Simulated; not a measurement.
# CHB (triplet): correlated methods under varied settings at distance B1–C2 = 1.189 Å

Aim: run CHB (triplet) at one geometry under a spread of methods and options, and see what each costs and gives.

Method: the settings change from run to run; program: unnamed code, Gaussian basis.

25 further runs of the same task are left out: 2 for a mislabelled method, 1 for a known fault of the program, 18 that didn't finish, 4 set aside as unsound or not needed.

### Step 1. The geometry

The geometry derives from a PBE0/def2-TZVP stationary point (not a proven minimum). One bond is set to the value named and the two fragments are kept rigid.

3 atoms, charge 0, spin multiplicity 3.

Atoms are counted from 1 here; the program's logs count them from 0.

Bond lengths: B1–C2 1.189 Å, C2–H3 1.071 Å. Angles: B1–C2–H3 180.0°.

### Step 2. MRCISD+Q(12,8)/6-31G

Contents of in.yaml:

```yaml
crystal:
  periodic: [false, false, false]
  atoms:
    - {symbol: B, position_ang: [0.000000, 0.000000, 1.149601]}
    - {symbol: C, position_ang: [0.000000, 0.000000, -0.039399]}
    - {symbol: H, position_ang: [0.000000, 0.000000, -1.110201]}
basis:
  gaussian: {orbitals: 6-31G}
magnetization: {spin_polarized: false, initial_magnetization: 2}
hamiltonian: {pseudopotentials: {relativity: scalar}}
correlation: {method: fic_mrcisd_q, electrons: all, active_space: {window: {electrons: 12, orbitals: 8}}}
```

On the command line:

```sh
> dft run in.yaml --threads 1 --pin off --events-out ev --progress --plain --max-ram 2393MiB
```

Log:

```text
Functional definition: HF
  name "HF"
  cite "Fock, Z. Phys. 61, 126 (1930) doi:10.1007/BF01340294"
  parent pbe
  exchange = exact_x
  correlation = 0
285 factors; integrals over basis functions are off by at most 2.1e-4 eV
mean field evaluation 1: about -1710.4838 eV, gradient 1.5e1 eV
mean field evaluation 2: about -1710.4906 eV, gradient 1.5e1 eV
mean field evaluation 4: about -1711.8743 eV, gradient 1.9e0 eV
mean field evaluation 8: about -1711.8995 eV, gradient 5.9e-3 eV
mean field evaluation 16: about -1711.8995 eV, gradient 1.0e-6 eV
mean field -1711.89948295 eV, -62.9111456314 hartree, gradient 4.8e-6 eV, S^2 2.000000; 2 other end points of the search recorded, 0 dependent functions left out
reference -1711.89948295 eV, -62.9111456314 hartree; 7, 5 occupied and 13, 15 virtual orbitals, 285 factors
state -1712.53172803 eV, -62.9343802092 hartree
contracted CI cycle   1: correlation 0.00000000 eV, 0.0000000000 hartree, residual 1.35e1 eV
contracted CI cycle   2: correlation -2.41888514 eV, -0.0888923894 hartree, residual 2.82e0 eV
contracted CI cycle   3: correlation -2.54957355 eV, -0.0936950998 hartree, residual 7.58e-1 eV
contracted CI cycle   4: correlation -2.56020653 eV, -0.0940858544 hartree, residual 1.98e-1 eV
contracted CI cycle   5: correlation -2.56084437 eV, -0.0941092949 hartree, residual 4.40e-2 eV
contracted CI cycle   6: correlation -2.56087465 eV, -0.0941104075 hartree, residual 1.02e-2 eV
contracted CI cycle   7: correlation -2.56087663 eV, -0.0941104802 hartree, residual 2.76e-3 eV
contracted CI cycle   8: correlation -2.56087677 eV, -0.0941104855 hartree, residual 7.80e-4 eV
state -1712.53172803 eV, -62.9343802092 hartree; corrected -1715.21955956 eV, -63.0331561964 hartree
Total energy: -1715.21955956 eV, -63.0331561964 hartree
Relativity: scalar
```

Wall time 0.96 s (1 thread of Arm Neoverse V2, shared host).

From the report: 150 determinants; active occupations 2.00, 2.00, 2.00, 2.00, 1.95, 1.00, 1.00, 0.05.

### Step 3. BCCD(T) on ROHF/6-31G

Edit in.yaml of step 2 so:

```diff
@@ -9,3 +9,2 @@
 magnetization: {spin_polarized: false, initial_magnetization: 2}
-hamiltonian: {pseudopotentials: {relativity: scalar}}
-correlation: {method: fic_mrcisd_q, electrons: all, active_space: {window: {electrons: 12, orbitals: 8}}}
+correlation: {method: bccd_t, electrons: valence}
```

Same command.

Log, shortened:

```text
Functional definition: HF
  name "HF"
  cite "Fock, Z. Phys. 61, 126 (1930) doi:10.1007/BF01340294"
  parent pbe
[...]
285 factors; integrals over basis functions are off by at most 2.1e-4 eV
[...]
mean field -1711.33299380 eV, -62.8903275391 hartree, gradient 4.8e-6 eV, S^2 2.000000; 3 other end points of the search recorded, 0 dependent functions left out
[...]
determinant -1711.33299380 eV, -62.8903275391 hartree, with singles and doubles -1714.51297736 eV, -63.0071897795 hartree
determinant -1708.86456625 eV, -62.7996144997 hartree, with singles and doubles -1711.87702984 eV, -62.9103204947 hartree
2 core orbitals not correlated: weight in the atoms' cores, before any rotation towards them, 1.000 or more for the frozen orbitals, at most 0.000 for the correlated occupied ones
reference -1711.33299380 eV, -62.8903275391 hartree; 5, 3 occupied and 13, 15 virtual orbitals, 285 factors
second order -2.62583902 eV of doubles, -0.02218100 eV of singles
cycle   1  -3.17614945 eV  change    3.8e-3 eV  update   7.0e-3
[...]
cycle   8  -3.17517909 eV  change    1.9e-7 eV  update   7.7e-6
perturbative correction -0.08018480 eV, -0.0029467370 hartree
Total energy: -1714.58835769 eV, -63.0099599555 hartree
```

Wall time 0.45 s (1 thread of Arm Neoverse V2, shared host).

From the report: correlation -3.2554 eV; largest double amplitude 0.09.

### Step 4. MP2 on ROHF/def2-SVP

Edit in.yaml of step 3 so:

```diff
@@ -7,4 +7,5 @@
 basis:
-  gaussian: {orbitals: 6-31G}
+  gaussian: {orbitals: def2-SVP, fitting: {mean_field: def2-universal-jkfit}}
 magnetization: {spin_polarized: false, initial_magnetization: 2}
-correlation: {method: bccd_t, electrons: valence}
+correlation: {method: mp2, electrons: outside_noble_gas}
+accuracy: high
```

The command is unchanged.

Log:

```text
Functional definition: HF
  name "HF"
  cite "Fock, Z. Phys. 61, 126 (1930) doi:10.1007/BF01340294"
  parent pbe
  exchange = exact_x
  correlation = 0
168 factors; integrals over basis functions are off by at most 1.9e-1 eV
mean field evaluation 1: about -1709.0275 eV, gradient 1.7e1 eV
mean field evaluation 2: about -1710.3618 eV, gradient 6.5e0 eV
mean field evaluation 4: about -1710.5751 eV, gradient 5.2e-1 eV
mean field evaluation 8: about -1710.5392 eV, gradient 2.6e0 eV
mean field evaluation 16: about -1708.2801 eV, gradient 1.7e-8 eV
mean field -1710.57611658 eV, -62.8625128143 hartree, gradient 2.1e-8 eV, S^2 2.000000; 5 other end points of the search recorded, 0 dependent functions left out
mean field evaluation 32: about -1710.6366 eV, gradient 8.5e-1 eV
2 core orbitals not correlated: weight in the atoms' cores, before any rotation towards them, 1.000 or more for the frozen orbitals, at most 0.000 for the correlated occupied ones
reference -1710.57611658 eV, -62.8625128143 hartree; 5, 3 occupied and 26, 28 virtual orbitals, 168 factors
second order -4.07873694 eV of doubles, -0.04771823 eV of singles
Total energy: -1714.70257175 eV, -63.0141572448 hartree
```

It took 0.15 s on 1 thread of Arm Neoverse V2, shared host.

### Step 5. CCSDT on ROHF/6-31G

Contents of in.yaml:

```yaml
crystal:
  periodic: [false, false, false]
  atoms:
    - {symbol: B, position_ang: [0.000000, 0.000000, 1.149601]}
    - {symbol: C, position_ang: [0.000000, 0.000000, -0.039399]}
    - {symbol: H, position_ang: [0.000000, 0.000000, -1.110201]}
basis:
  gaussian: {orbitals: 6-31G}
magnetization: {spin_polarized: false, initial_magnetization: 2}
hamiltonian: {pseudopotentials: {relativity: scalar}}
correlation: {method: ccsdt, electrons: outside_noble_gas}
output: {forces: true}
```

Same command.

Log, shortened:

```text
Functional definition: HF
  name "HF"
  cite "Fock, Z. Phys. 61, 126 (1930) doi:10.1007/BF01340294"
  parent pbe
[...]
440 factors; integrals over basis functions are off by at most 1.1e-7 eV
[...]
mean field -1711.89951337 eV, -62.9111467493 hartree, gradient 4.9e-6 eV, S^2 2.000000; 3 other end points of the search recorded, 0 dependent functions left out
[...]
determinant -1711.89951337 eV, -62.9111467493 hartree, with singles and doubles -1715.08003695 eV, -63.0280288348 hartree
determinant -1709.43733329 eV, -62.8206633000 hartree, with singles and doubles -1712.44961979 eV, -62.9313627872 hartree
2 core orbitals not correlated: weight in the atoms' cores, before any rotation towards them, 1.000 or more for the frozen orbitals, at most 0.000 for the correlated occupied ones
reference -1711.89951337 eV, -62.9111467493 hartree; 5, 3 occupied and 13, 15 virtual orbitals, 440 factors
second order -2.62630418 eV of doubles, -0.02217956 eV of singles
cycle   1  -2.97759207 eV  change   -3.3e-1 eV  update   5.9e-2
[...]
cycle  16  -3.27440284 eV  change   -5.3e-8 eV  update   4.7e-7
[...]
Total energy: -1715.17391621 eV, -63.0314788341 hartree
Relativity: scalar
Atom 0 at     0.000000     0.000000     1.149601 Å, force     0.000000    -0.000000    17.704172 eV/Å
Atom 1 at     0.000000     0.000000    -0.039399 Å, force     0.000000     0.000000   -17.446894 eV/Å
Atom 2 at     0.000000     0.000000    -1.110201 Å, force    -0.000000    -0.000000    -0.257278 eV/Å
Dipole moment:    -0.000000     0.000000    -0.166709 e Å
```

It took 2.6 s on 1 thread of Arm Neoverse V2, shared host.

From the report: correlation -3.2744 eV; T1 0.018; largest double amplitude 0.10.

### Step 6. CCSDT(Q) on ROHF/cc-pVDZ

Contents of in.yaml:

```yaml
crystal:
  periodic: [false, false, false]
  atoms:
    - {symbol: B, position_ang: [0.000000, 0.000000, 1.149601]}
    - {symbol: C, position_ang: [0.000000, 0.000000, -0.039399]}
    - {symbol: H, position_ang: [0.000000, 0.000000, -1.110201]}
basis:
  gaussian: {orbitals: cc-pVDZ, fitting: {mean_field: def2-universal-jkfit}}
magnetization: {spin_polarized: false, initial_magnetization: 2}
correlation: {method: ccsdt_q, electrons: outside_noble_gas}
scf: {lower_state_search: full}
output: {forces: true}
```

The command is unchanged.

Log, shortened:

```text
Functional definition: HF
  name "HF"
  cite "Fock, Z. Phys. 61, 126 (1930) doi:10.1007/BF01340294"
  parent pbe
[...]
168 factors; integrals over basis functions are off by at most 2.1e-1 eV
[...]
mean field -1712.06242253 eV, -62.9171335504 hartree, gradient 2.7e-6 eV, S^2 2.000000; 10 other end points of the search recorded, 0 dependent functions left out
[...]
determinant -1712.06242253 eV, -62.9171335504 hartree, with singles and doubles -1716.75351186 eV, -63.0895279036 hartree
determinant -1709.81662331 eV, -62.8346019514 hartree, with singles and doubles -1714.44445931 eV, -63.0046717874 hartree
2 core orbitals not correlated: weight in the atoms' cores, before any rotation towards them, 1.000 or more for the frozen orbitals, at most 0.000 for the correlated occupied ones
reference -1712.06242253 eV, -62.9171335504 hartree; 5, 3 occupied and 26, 28 virtual orbitals, 168 factors
second order -4.01538713 eV of doubles, -0.05091617 eV of singles
cycle   1  -4.50460653 eV  change   -4.4e-1 eV  update   5.9e-2
[...]
cycle  16  -4.85784080 eV  change   -1.8e-7 eV  update   6.6e-7
perturbative correction -0.00887070 eV, -0.0003259922 hartree
[...]
Total energy: -1716.92913403 eV, -63.0959818994 hartree
Atom 0 at     0.000000     0.000000     1.149601 Å, force    -0.000000    -0.000000    17.704024 eV/Å
Atom 1 at     0.000000     0.000000    -0.039399 Å, force     0.000000     0.000000   -17.217490 eV/Å
Atom 2 at     0.000000     0.000000    -1.110201 Å, force    -0.000000     0.000000    -0.486533 eV/Å
Dipole moment:    -0.000000     0.000000    -0.173880 e Å
```

Run time: 39 s. Hardware: 1 thread of Arm Neoverse V2, shared host; peak memory 0.6 GiB.

From the report: correlation -4.8667 eV; T1 0.018; largest double amplitude 0.08.

### Step 7. All runs side by side

Where basis and cores are those of an earlier FCI/6-31G run (-1714.6134 eV), and the state is the same kind, the miss against it is given.

| level | correlated | functions | energy (eV) | from FCI (meV) | time |
| --- | --- | --- | --- | --- | --- |
| MRCISD+Q(12,8)/6-31G (relativity set) | all | 20 | -1715.2196 |  | 0.96 s |
| BCCD(T) on ROHF/6-31G | valence | 20 | -1714.5884 | 25.1 | 0.45 s |
| MP2 on ROHF/def2-SVP | outside noble gas | 33 | -1714.7026 |  | 0.15 s |
| CCSDT on ROHF/6-31G (relativity set) | outside noble gas | 20 | -1715.1739 |  | 2.6 s |
| CCSDT(Q) on ROHF/cc-pVDZ | outside noble gas | 33 | -1716.9291 |  | 39 s |

### Step 8. Results

| quantity | value |
| --- | --- |
| runs | 5 |
| quickest | MP2 on ROHF/def2-SVP, 0.15 s |
| slowest | CCSDT(Q) on ROHF/cc-pVDZ, 39 s |

In words: Total energies in different bases, with other cores or another treatment of relativity can't be set against each other. CCSDT(Q) on ROHF/cc-pVDZ took 260 times as long as MP2 on ROHF/def2-SVP; the jobs differ in more than the method.
